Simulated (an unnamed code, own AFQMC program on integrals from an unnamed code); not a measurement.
# C₂H₄N (doublet): AFQMC on the coupled-cluster ladder at distance C1–H5 along a hydrogen transfer = 1.330 Å, cc-pVDZ

How near does AFQMC come to the top of the ladder for C₂H₄N (doublet)?

Program: unnamed code, Gaussian basis, and an in-house AFQMC program on its integrals; all values are calculated. Level of theory: cc-pVDZ, frozen cores. These are calculated values, not measurements.

Plan: PBE (unrestricted); CCSD(T) on UHF; r2SCAN (unrestricted); PBE0 (unrestricted); B3LYP (unrestricted); wB97M-V (unrestricted); B2PLYP (unrestricted); CCSDT(Q) on UHF; CCSD(T) on UHF; CCSD(T) on UHF; PBE (unrestricted); r2SCAN (unrestricted); PBE0 (unrestricted); B3LYP (unrestricted); wB97M-V (unrestricted); B2PLYP (unrestricted); Phaseless AFQMC, CISD trial on UHF; CCSD(T) on ROHF; CCSDT(Q) on ROHF; Phaseless AFQMC, CISD trial on ROHF.

**1. The system**

The geometry derives from fragments relaxed apart (PBE0/def2-TZVP) and kept rigid, so it is no stationary point. A hydrogen atom is moved between rigid fragments.

7 atoms, charge 0, spin multiplicity 2.

Atoms are counted from 1 here; the program's logs count them from 0.

Bond lengths: C1–H2 1.090 Å, C1–H3 1.090 Å, C1–H4 1.090 Å, C1–H5 1.330 Å, H5–C7 1.186 Å, N6–C7 1.160 Å. Angles: H2–C1–H3 109.5°, H2–C1–H4 109.5°, H2–C1–H5 109.5°, H3–C1–H4 109.5°, H3–C1–H5 109.5°, H4–C1–H5 109.5°, C1–H5–C7 180.0°, H5–C7–N6 180.0°.

**2. PBE (unrestricted)**

in.yaml reads:

```yaml
crystal:
  periodic: [false, false, false]
  atoms:
    - {symbol: C, position_ang: [-1.948438, 0.000000, 0.000000]}
    - {symbol: H, position_ang: [-2.311643, 1.027301, 0.000000]}
    - {symbol: H, position_ang: [-2.311644, -0.513650, 0.889668]}
    - {symbol: H, position_ang: [-2.311643, -0.513650, -0.889669]}
    - {symbol: H, position_ang: [-0.618438, 0.000000, 0.000000]}
    - {symbol: N, position_ang: [1.727646, 0.000000, 0.000000]}
    - {symbol: C, position_ang: [0.567562, 0.000000, 0.000000]}
basis:
  gaussian: {orbitals: cc-pVDZ}
magnetization: {spin_polarized: true, initial_magnetization: 1}
hamiltonian: {xc: {name: PBE}}
output: {orbitals: {seedname: orbitals}}
```

Launch:

```console
$ dft run in.yaml --threads 1 --pin off --events-out ev --progress --plain --max-ram 5632MiB --backend cpu
```

Log:

```text
Functional definition: PBE
  name "PBE"
  cite "Perdew, Burke & Ernzerhof, Phys. Rev. Lett. 77, 3865 (1996) doi:10.1103/PhysRevLett.77.3865"
  parent pbe
  parameter kappa = 0.804
  parameter beta = 0.06672455060314922
  exchange = pbe_x(kappa = kappa, mu = beta*pi^2/3)
  correlation = pbe_c(beta = beta)
790 factors; their error is unknown
mean field evaluation 1: about -3614.8782 eV, gradient 3.6e1 eV
mean field evaluation 2: about -3599.1052 eV, gradient 6.6e1 eV
mean field evaluation 4: about -3620.8760 eV, gradient 3.7e0 eV
mean field evaluation 8: about -3620.9270 eV, gradient 9.6e-2 eV
mean field evaluation 16: about -3620.9271 eV, gradient 1.4e-5 eV
mean field -3620.92705236 eV, -133.0666148216 hartree, gradient 1.4e-5 eV, S^2 0.754355; 0 other end points of the search recorded, 0 dependent functions left out
reference -3620.92707816 eV, -133.0666157699 hartree; 12, 11 occupied and 50, 51 virtual orbitals, 790 factors
Total energy: -3620.92707816 eV, -133.0666157699 hartree
```

Run time: 1.1 s. Hardware: 1 thread of AMD EPYC 7R13 (Zen 3), shared host; peak memory 1.7 GiB.

From the report: ⟨S²⟩ of the determinant 0.754 (pure doublet: 0.75).

**3. CCSD(T) on UHF**

in.yaml: that of step 2 with these lines changed.

```diff
@@ -13,3 +13,2 @@
 magnetization: {spin_polarized: true, initial_magnetization: 1}
-hamiltonian: {xc: {name: PBE}}
-output: {orbitals: {seedname: orbitals}}
+correlation: {method: ccsd_t, electrons: outside_noble_gas, hamiltonian_folder: ham}
```

Launch:

```console
$ dft run in.yaml --threads 1 --pin off --events-out ev --progress --plain --max-ram 16896MiB --backend cuda --devices 0, --max-vram 18GiB
```

Log, shortened:

```text
Functional definition: HF
  name "HF"
  cite "Fock, Z. Phys. 61, 126 (1930) doi:10.1007/BF01340294"
  parent pbe
[...]
575 factors; integrals over basis functions are off by at most 1.3e-3 eV
[...]
mean field -3602.78699554 eV, -132.3999800295 hartree, gradient 2.1e-6 eV, S^2 0.918186; 2 other end points of the search recorded, 0 dependent functions left out
3 core orbitals not correlated: weight in the atoms' cores, before any rotation towards them, 1.000 or more for the frozen orbitals, at most 0.000 for the correlated occupied ones
reference -3602.78699554 eV, -132.3999800295 hartree; 9, 8 occupied and 50, 51 virtual orbitals, 575 factors
second order -11.25440753 eV of doubles, -0.00000000 eV of singles
cycle   1  -11.67603497 eV  change   -4.2e-1 eV  update   1.1e-1
[...]
cycle  11  -12.39968965 eV  change   -6.5e-6 eV  update   2.1e-5
perturbative correction -0.44903554 eV, -0.0165017518 hartree
Total energy: -3615.63572074 eV, -132.8721619713 hartree
```

Run time: 2 s. Hardware: 1 × NVIDIA H100 80GB HBM3 with 1 thread of AMD EPYC 7R13 (Zen 3), shared host; peak host memory 1.7 GiB.

From the report: ⟨S²⟩ of the determinant 0.918 (pure doublet: 0.75); correlation -12.8487 eV; T1 0.035; largest double amplitude 0.09.

This run also writes the integrals to the folder ham.

**4. r2SCAN (unrestricted)**

in.yaml: that of step 3 with these lines changed.

```diff
@@ -13,2 +13,2 @@
 magnetization: {spin_polarized: true, initial_magnetization: 1}
-correlation: {method: ccsd_t, electrons: outside_noble_gas, hamiltonian_folder: ham}
+hamiltonian: {xc: {name: r2SCAN}}
```

Launch:

```console
$ dft run in.yaml --threads 1 --pin off --events-out ev --progress --plain --max-ram 5632MiB --backend cpu
```

Log:

```text
Functional definition: r2SCAN
  name "r2SCAN"
  cite "Furness, Kaplan, Ning, Perdew & Sun, J. Phys. Chem. Lett. 11, 8208 (2020) doi:10.1021/acs.jpclett.0c02405"
  cite "Furness, Kaplan, Ning, Perdew & Sun, J. Phys. Chem. Lett. 11, 9248 (2020) doi:10.1021/acs.jpclett.0c03077"
  parent r2scan
  parameter k0 = 0.174
  parameter k1 = 0.065
  parameter a1 = 4.9479
  exchange = r2scan_x(k0 = k0, k1 = k1, a1 = a1)
  correlation = r2scan_c
790 factors; their error is unknown
mean field evaluation 1: about -3618.5621 eV, gradient 3.2e1 eV
mean field evaluation 2: about -3607.9316 eV, gradient 5.7e1 eV
mean field evaluation 4: about -3623.4910 eV, gradient 2.3e0 eV
mean field evaluation 8: about -3623.5063 eV, gradient 1.2e-1 eV
mean field evaluation 16: about -3623.5065 eV, gradient 9.3e-5 eV
mean field -3623.50654408 eV, -133.1614093940 hartree, gradient 2.8e-5 eV, S^2 0.760101; 0 other end points of the search recorded, 0 dependent functions left out
reference -3623.50655114 eV, -133.1614096533 hartree; 12, 11 occupied and 50, 51 virtual orbitals, 790 factors
Total energy: -3623.50655114 eV, -133.1614096533 hartree
```

It took 2.1 s on 1 thread of AMD EPYC 7R13 (Zen 3), shared host; peak memory 1.7 GiB.

From the report: ⟨S²⟩ of the determinant 0.760 (pure doublet: 0.75).

**5. PBE0 (unrestricted)**

in.yaml: that of step 4 with these lines changed.

```diff
@@ -13,2 +13,3 @@
 magnetization: {spin_polarized: true, initial_magnetization: 1}
-hamiltonian: {xc: {name: r2SCAN}}
+hamiltonian: {xc: {name: PBE0}}
+output: {orbitals: {seedname: orbitals}}
```

Same command.

Log:

```text
Functional definition: PBE0
  name "PBE0"
  cite "Adamo & Barone, J. Chem. Phys. 110, 6158 (1999) doi:10.1063/1.478522"
  cite "Perdew, Burke & Ernzerhof, Phys. Rev. Lett. 77, 3865 (1996) doi:10.1103/PhysRevLett.77.3865"
  parent pbe
  parameter a = 0.25
  parameter kappa = 0.804
  parameter beta = 0.06672455060314922
  exchange = (1 - a)*pbe_x(kappa = kappa, mu = beta*pi^2/3) + a*exact_x
  correlation = pbe_c(beta = beta)
575 factors; integrals over basis functions are off by at most 1.3e-3 eV
mean field evaluation 1: about -3617.1038 eV, gradient 2.9e1 eV
mean field evaluation 2: about -3612.0528 eV, gradient 4.5e1 eV
mean field evaluation 4: about -3620.9474 eV, gradient 1.3e0 eV
mean field evaluation 8: about -3621.1464 eV, gradient 9.2e-2 eV
mean field evaluation 16: about -3621.1468 eV, gradient 1.6e-4 eV
mean field -3621.14676000 eV, -133.0746889285 hartree, gradient 3.2e-5 eV, S^2 0.758941; 0 other end points of the search recorded, 0 dependent functions left out
reference -3621.14677934 eV, -133.0746896394 hartree; 12, 11 occupied and 50, 51 virtual orbitals, 575 factors
Total energy: -3621.14677934 eV, -133.0746896394 hartree
```

Wall time 1.4 s (1 thread of AMD EPYC 7R13 (Zen 3), shared host); peak memory 1.7 GiB.

From the report: ⟨S²⟩ of the determinant 0.759 (pure doublet: 0.75).

**6. B3LYP (unrestricted)**

in.yaml: that of step 5 with these lines changed.

```diff
@@ -13,3 +13,2 @@
 magnetization: {spin_polarized: true, initial_magnetization: 1}
-hamiltonian: {xc: {name: PBE0}}
-output: {orbitals: {seedname: orbitals}}
+hamiltonian: {xc: {name: B3LYP}}
```

Launched as before.

Log, shortened:

```text
Functional definition: B3LYP
  name "B3LYP"
  cite "Stephens, Devlin, Chabalowski & Frisch, J. Phys. Chem. 98, 11623 (1994) doi:10.1021/j100096a001"
  cite "Becke, Phys. Rev. A 38, 3098 (1988) doi:10.1103/PhysRevA.38.3098"
  cite "Lee, Yang & Parr, Phys. Rev. B 37, 785 (1988) doi:10.1103/PhysRevB.37.785"
  cite "Vosko, Wilk & Nusair, Can. J. Phys. 58, 1200 (1980) doi:10.1139/p80-159"
[...]
575 factors; integrals over basis functions are off by at most 1.3e-3 eV
[...]
mean field -3625.72709029 eV, -133.2430129619 hartree, gradient 5.6e-5 eV, S^2 0.756970; 0 other end points of the search recorded, 0 dependent functions left out
reference -3625.72728413 eV, -133.2430200854 hartree; 12, 11 occupied and 50, 51 virtual orbitals, 575 factors
Total energy: -3625.72728413 eV, -133.2430200854 hartree
```

Wall time 1.3 s (1 thread of AMD EPYC 7R13 (Zen 3), shared host); peak memory 1.7 GiB.

From the report: ⟨S²⟩ of the determinant 0.757 (pure doublet: 0.75).

**7. wB97M-V (unrestricted)**

in.yaml: that of step 6 with these lines changed.

```diff
@@ -13,2 +13,3 @@
 magnetization: {spin_polarized: true, initial_magnetization: 1}
-hamiltonian: {xc: {name: B3LYP}}
+hamiltonian: {xc: {name: wB97M-V}}
+output: {orbitals: {seedname: orbitals}}
```

Launched as before.

Log, shortened:

```text
Functional definition: wB97M-V
  name "wB97M-V"
  cite "Mardirossian & Head-Gordon, J. Chem. Phys. 144, 214110 (2016) doi:10.1063/1.4952647"
  cite "Becke, J. Chem. Phys. 107, 8554 (1997) doi:10.1063/1.475007"
  cite "Vydrov & Van Voorhis, J. Chem. Phys. 133, 244103 (2010) doi:10.1063/1.3521275"
  # Of w^i u^j: cxij and so on, Table III.
[...]
  gx(w, u) = 1 - cx + cx01*u + cx10*w
  gss(w, u) = css00 + css04*u^4 + css10*w + css20*w^2 + css43*w^4*u^3
  gos(w, u) = cos00 + cos10*w + (cos20 + cos21*u)*w^2 + (cos60 + cos61*u)*w^6
[...]
      + integral(e_c_pw_mod_opposite_spin*gos(b97_w_opposite, b97_u_opposite)) + vv10(b, c)
575 factors; integrals over basis functions are off by at most 1.3e-3 eV
188 factors; integrals over basis functions are off by at most 7.1e-6 eV
[...]
mean field -3623.74724500 eV, -133.1702549896 hartree, gradient 7.8e-6 eV, S^2 0.756248; 0 other end points of the search recorded, 0 dependent functions left out
reference -3623.74727341 eV, -133.1702560336 hartree; 12, 11 occupied and 50, 51 virtual orbitals, 575 factors
Total energy: -3623.74727341 eV, -133.1702560336 hartree
```

Run time: 4.6 s. Hardware: 1 thread of AMD EPYC 7R13 (Zen 3), shared host; peak memory 1.7 GiB.

From the report: ⟨S²⟩ of the determinant 0.756 (pure doublet: 0.75).

**8. B2PLYP (unrestricted)**

in.yaml: that of step 7 with these lines changed.

```diff
@@ -13,3 +13,3 @@
 magnetization: {spin_polarized: true, initial_magnetization: 1}
-hamiltonian: {xc: {name: wB97M-V}}
-output: {orbitals: {seedname: orbitals}}
+hamiltonian: {xc: {name: B2PLYP}}
+correlation: {electrons: outside_noble_gas}
```

The command is unchanged.

Log, shortened:

```text
Functional definition: B2PLYP
  name "B2PLYP"
  cite "Grimme, J. Chem. Phys. 124, 034108 (2006) doi:10.1063/1.2148954"
  cite "Becke, Phys. Rev. A 38, 3098 (1988) doi:10.1103/PhysRevA.38.3098"
  cite "Lee, Yang & Parr, Phys. Rev. B 37, 785 (1988) doi:10.1103/PhysRevB.37.785"
[...]
575 factors; integrals over basis functions are off by at most 1.3e-3 eV
[...]
mean field -3617.84201804 eV, -132.9532419014 hartree, gradient 2.7e-6 eV, S^2 0.769714; 0 other end points of the search recorded, 0 dependent functions left out
3 core orbitals not correlated: weight in the atoms' cores, before any rotation towards them, 1.000 or more for the frozen orbitals, at most 0.000 for the correlated occupied ones
reference -3617.84214228 eV, -132.9532464672 hartree; 9, 8 occupied and 50, 51 virtual orbitals, 575 factors
second order -14.63825351 eV of doubles, -0.00000000 eV of singles
Total energy: -3621.79447072 eV, -133.0984918586 hartree
```

Wall time 1.8 s (1 thread of AMD EPYC 7R13 (Zen 3), shared host); peak memory 1.7 GiB.

From the report: ⟨S²⟩ of the determinant 0.770 (pure doublet: 0.75).

**9. CCSDT(Q) on UHF**

in.yaml: that of step 8 with these lines changed.

```diff
@@ -13,3 +13,2 @@
 magnetization: {spin_polarized: true, initial_magnetization: 1}
-hamiltonian: {xc: {name: B2PLYP}}
-correlation: {electrons: outside_noble_gas}
+correlation: {method: ccsdt_q, electrons: outside_noble_gas}
```

Launch:

```console
$ dft run in.yaml --threads 1 --pin off --events-out ev --progress --plain --max-ram 16896MiB --backend cuda --devices 0, --max-vram 18GiB
```

Log, shortened:

```text
Functional definition: HF
  name "HF"
  cite "Fock, Z. Phys. 61, 126 (1930) doi:10.1007/BF01340294"
  parent pbe
[...]
1145 factors; integrals over basis functions are off by at most 1.8e-7 eV
[...]
mean field -3602.78703508 eV, -132.3999814825 hartree, gradient 2.1e-6 eV, S^2 0.918184; 2 other end points of the search recorded, 0 dependent functions left out
3 core orbitals not correlated: weight in the atoms' cores, before any rotation towards them, 1.000 or more for the frozen orbitals, at most 0.000 for the correlated occupied ones
reference -3602.78703508 eV, -132.3999814825 hartree; 9, 8 occupied and 50, 51 virtual orbitals, 1145 factors
second order -11.25442413 eV of doubles, -0.00000000 eV of singles
cycle   1  -11.67602240 eV  change   -4.2e-1 eV  update   1.2e-1
[...]
cycle  19  -12.88153229 eV  change    2.6e-7 eV  update   1.3e-6
perturbative correction -0.04793568 eV, -0.0017616039 hartree
Total energy: -3615.71650305 eV, -132.8751306665 hartree
```

Wall time 15 s (1 × NVIDIA H100 80GB HBM3 with 1 thread of AMD EPYC 7R13 (Zen 3), shared host); peak host memory 1.7 GiB.

From the report: ⟨S²⟩ of the determinant 0.918 (pure doublet: 0.75); correlation -12.9295 eV; T1 0.037; largest double amplitude 0.10.

**10. CCSD(T) on UHF**

in.yaml: that of step 9 with these lines changed.

```diff
@@ -11,4 +11,4 @@
 basis:
-  gaussian: {orbitals: cc-pVDZ}
+  gaussian: {orbitals: def2-TZVPP}
 magnetization: {spin_polarized: true, initial_magnetization: 1}
-correlation: {method: ccsdt_q, electrons: outside_noble_gas}
+correlation: {method: ccsd_t, electrons: outside_noble_gas}
```

Same command.

Log, shortened:

```text
Functional definition: HF
  name "HF"
  cite "Fock, Z. Phys. 61, 126 (1930) doi:10.1007/BF01340294"
  parent pbe
[...]
879 factors; integrals over basis functions are off by at most 1.3e-3 eV
[...]
mean field -3603.90651245 eV, -132.4411215170 hartree, gradient 2.7e-6 eV, S^2 0.919720; 2 other end points of the search recorded, 0 dependent functions left out
3 core orbitals not correlated: weight in the atoms' cores, before any rotation towards them, 1.000 or more for the frozen orbitals, at most 0.000 for the correlated occupied ones
reference -3603.90651245 eV, -132.4411215170 hartree; 9, 8 occupied and 137, 138 virtual orbitals, 879 factors
second order -13.73992686 eV of doubles, -0.00000000 eV of singles
cycle   1  -13.94105474 eV  change   -2.0e-1 eV  update   1.1e-1
[...]
cycle  12  -14.70003114 eV  change    1.9e-6 eV  update   1.2e-5
perturbative correction -0.68041195 eV, -0.0250046778 hartree
Total energy: -3619.28695553 eV, -133.0063423751 hartree
```

It took 4.4 s on 1 × NVIDIA H100 80GB HBM3 with 1 thread of AMD EPYC 7R13 (Zen 3), shared host; peak host memory 1.7 GiB.

From the report: ⟨S²⟩ of the determinant 0.920 (pure doublet: 0.75); correlation -15.3804 eV; T1 0.036; largest double amplitude 0.07.

**11. CCSD(T) on UHF**

in.yaml: that of step 10 with these lines changed.

```diff
@@ -11,3 +11,3 @@
 basis:
-  gaussian: {orbitals: def2-TZVPP}
+  gaussian: {orbitals: "def2-QZVPP.json"}
 magnetization: {spin_polarized: true, initial_magnetization: 1}
```

Launched as before.

Log, shortened:

```text
Functional definition: HF
  name "HF"
  cite "Fock, Z. Phys. 61, 126 (1930) doi:10.1007/BF01340294"
  parent pbe
[...]
1738 factors; integrals over basis functions are off by at most 1.2e-3 eV
[...]
mean field -3604.06472691 eV, -132.4469357911 hartree, gradient 1.6e-6 eV, S^2 0.920119; 2 other end points of the search recorded, 0 dependent functions left out
3 core orbitals not correlated: weight in the atoms' cores, before any rotation towards them, 1.000 or more for the frozen orbitals, at most 0.000 for the correlated occupied ones
reference -3604.06472691 eV, -132.4469357911 hartree; 9, 8 occupied and 279, 280 virtual orbitals, 1738 factors
second order -14.63213477 eV of doubles, -0.00000000 eV of singles
cycle   1  -14.64963661 eV  change   -1.8e-2 eV  update   1.1e-1
[...]
cycle  12  -15.42608548 eV  change    7.0e-7 eV  update   1.3e-5
perturbative correction -0.74489176 eV, -0.0273742672 hartree
Total energy: -3620.23570415 eV, -133.0412082437 hartree
```

It took 17 s on 1 × NVIDIA H100 80GB HBM3 with 1 thread of AMD EPYC 7R13 (Zen 3), shared host; peak host memory 1.7 GiB.

From the report: ⟨S²⟩ of the determinant 0.920 (pure doublet: 0.75); correlation -16.1710 eV; T1 0.036; largest double amplitude 0.03.

**12. PBE (unrestricted)**

in.yaml: that of step 11 with these lines changed.

```diff
@@ -11,4 +11,5 @@
 basis:
-  gaussian: {orbitals: "def2-QZVPP.json"}
+  gaussian: {orbitals: def2-TZVP}
 magnetization: {spin_polarized: true, initial_magnetization: 1}
-correlation: {method: ccsd_t, electrons: outside_noble_gas}
+hamiltonian: {xc: {name: PBE}}
+output: {orbitals: {seedname: orbitals}}
```

Launch:

```console
$ dft run in.yaml --threads 1 --pin off --events-out ev --progress --plain --max-ram 5632MiB --backend cpu
```

Log:

```text
Functional definition: PBE
  name "PBE"
  cite "Perdew, Burke & Ernzerhof, Phys. Rev. Lett. 77, 3865 (1996) doi:10.1103/PhysRevLett.77.3865"
  parent pbe
  parameter kappa = 0.804
  parameter beta = 0.06672455060314922
  exchange = pbe_x(kappa = kappa, mu = beta*pi^2/3)
  correlation = pbe_c(beta = beta)
691 factors; their error is unknown
mean field evaluation 1: about -3613.9166 eV, gradient 4.4e1 eV
mean field evaluation 2: about -3594.4446 eV, gradient 7.4e1 eV
mean field evaluation 4: about -3622.0923 eV, gradient 5.3e0 eV
mean field evaluation 8: about -3622.2272 eV, gradient 1.1e-1 eV
mean field evaluation 16: about -3622.2089 eV, gradient 1.4e-4 eV
mean field -3622.20890212 eV, -133.1137219314 hartree, gradient 6.1e-5 eV, S^2 0.754778; 0 other end points of the search recorded, 0 dependent functions left out
reference -3622.20893349 eV, -133.1137230845 hartree; 12, 11 occupied and 105, 106 virtual orbitals, 691 factors
Total energy: -3622.20893349 eV, -133.1137230845 hartree
```

Wall time 1.8 s (1 thread of AMD EPYC 7R13 (Zen 3), shared host); peak memory 1.7 GiB.

From the report: ⟨S²⟩ of the determinant 0.755 (pure doublet: 0.75).

**13. r2SCAN (unrestricted)**

in.yaml: that of step 12 with these lines changed.

```diff
@@ -13,3 +13,2 @@
 magnetization: {spin_polarized: true, initial_magnetization: 1}
-hamiltonian: {xc: {name: PBE}}
-output: {orbitals: {seedname: orbitals}}
+hamiltonian: {xc: {name: r2SCAN}}
```

Same command.

Log:

```text
Functional definition: r2SCAN
  name "r2SCAN"
  cite "Furness, Kaplan, Ning, Perdew & Sun, J. Phys. Chem. Lett. 11, 8208 (2020) doi:10.1021/acs.jpclett.0c02405"
  cite "Furness, Kaplan, Ning, Perdew & Sun, J. Phys. Chem. Lett. 11, 9248 (2020) doi:10.1021/acs.jpclett.0c03077"
  parent r2scan
  parameter k0 = 0.174
  parameter k1 = 0.065
  parameter a1 = 4.9479
  exchange = r2scan_x(k0 = k0, k1 = k1, a1 = a1)
  correlation = r2scan_c
691 factors; their error is unknown
mean field evaluation 1: about -3617.9329 eV, gradient 4.0e1 eV
mean field evaluation 2: about -3605.4754 eV, gradient 6.4e1 eV
mean field evaluation 4: about -3624.6647 eV, gradient 3.1e0 eV
mean field evaluation 8: about -3624.7218 eV, gradient 1.3e-1 eV
mean field evaluation 16: about -3624.7030 eV, gradient 4.0e-3 eV
mean field -3624.70299881 eV, -133.2053782945 hartree, gradient 8.1e-5 eV, S^2 0.761257; 0 other end points of the search recorded, 0 dependent functions left out
reference -3624.70300951 eV, -133.2053786875 hartree; 12, 11 occupied and 105, 106 virtual orbitals, 691 factors
Total energy: -3624.70300951 eV, -133.2053786875 hartree
```

Run time: 3.4 s. Hardware: 1 thread of AMD EPYC 7R13 (Zen 3), shared host; peak memory 1.7 GiB.

From the report: ⟨S²⟩ of the determinant 0.761 (pure doublet: 0.75).

**14. PBE0 (unrestricted)**

in.yaml: that of step 13 with these lines changed.

```diff
@@ -13,2 +13,3 @@
 magnetization: {spin_polarized: true, initial_magnetization: 1}
-hamiltonian: {xc: {name: r2SCAN}}
+hamiltonian: {xc: {name: PBE0}}
+output: {orbitals: {seedname: orbitals}}
```

The command is unchanged.

Log:

```text
Functional definition: PBE0
  name "PBE0"
  cite "Adamo & Barone, J. Chem. Phys. 110, 6158 (1999) doi:10.1063/1.478522"
  cite "Perdew, Burke & Ernzerhof, Phys. Rev. Lett. 77, 3865 (1996) doi:10.1103/PhysRevLett.77.3865"
  parent pbe
  parameter a = 0.25
  parameter kappa = 0.804
  parameter beta = 0.06672455060314922
  exchange = (1 - a)*pbe_x(kappa = kappa, mu = beta*pi^2/3) + a*exact_x
  correlation = pbe_c(beta = beta)
691 factors; their error is unknown
mean field evaluation 1: about -3617.0776 eV, gradient 3.5e1 eV
mean field evaluation 2: about -3611.4215 eV, gradient 5.0e1 eV
mean field evaluation 4: about -3622.2820 eV, gradient 1.6e0 eV
mean field evaluation 8: about -3622.3001 eV, gradient 9.7e-2 eV
mean field evaluation 16: about -3622.3023 eV, gradient 3.6e-4 eV
mean field -3622.30232309 eV, -133.1171550890 hartree, gradient 2.3e-5 eV, S^2 0.759491; 0 other end points of the search recorded, 0 dependent functions left out
reference -3622.30234651 eV, -133.1171559497 hartree; 12, 11 occupied and 105, 106 virtual orbitals, 691 factors
Total energy: -3622.30234651 eV, -133.1171559497 hartree
```

It took 2.3 s on 1 thread of AMD EPYC 7R13 (Zen 3), shared host; peak memory 1.7 GiB.

From the report: ⟨S²⟩ of the determinant 0.759 (pure doublet: 0.75).

[end of part 1 of 2]
